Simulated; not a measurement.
# Zinc-blende HgSe, formation enthalpy

Reference value: -0.24 eV/atom (measured, 298 K, no zero-point or thermal correction; as tabulated in Zhang et al. (2018), doi:10.1038/s41524-018-0065-z).

| level (code) | value (eV/atom) |
|---|---|
| LDA | -0.191 |
| PBE | -0.213 |
| PBEsol | -0.211 |
| PBE-D3(BJ) | ___ |
| HSE06 | -0.318 |

Task: What belongs in the gaps?

Result: 
- PBE-D3(BJ), value (eV/atom): -0.167

Differences against the reference: LDA +0.049 eV/atom, PBE +0.027 eV/atom, PBEsol +0.029 eV/atom, PBE-D3(BJ) +0.073 eV/atom, HSE06 -0.078 eV/atom.

Nearest, and too close to rank with a margin of 0.030 eV/atom (twice that across the reference) picked here for doubts on the reference and the settings, and for temperature and zero-point motion: PBE (+0.027 eV/atom), PBEsol (+0.029 eV/atom), LDA (+0.049 eV/atom), HSE06 (-0.078 eV/atom).

The reference has no zero-point or thermal correction, while the calculations are for a static lattice, so the differences are not the levels' errors alone.  Density-functional levels without +SOC have no spin–orbit coupling, which shifts binding energies of heavy elements. LDA, PBE, PBEsol, PBE-D3(BJ), HSE06: an element's reference phase differs from the standard state of thermochemical tables. HSE06: hybrids on metals are sensitive to the k mesh and can open a false gap. Each level is taken at its own relaxed cell. The program's density-functional and Hartree–Fock values are scalar-relativistic unless marked +SOC, with PAW data made under PBE.

Differences are worked out from the printed values.
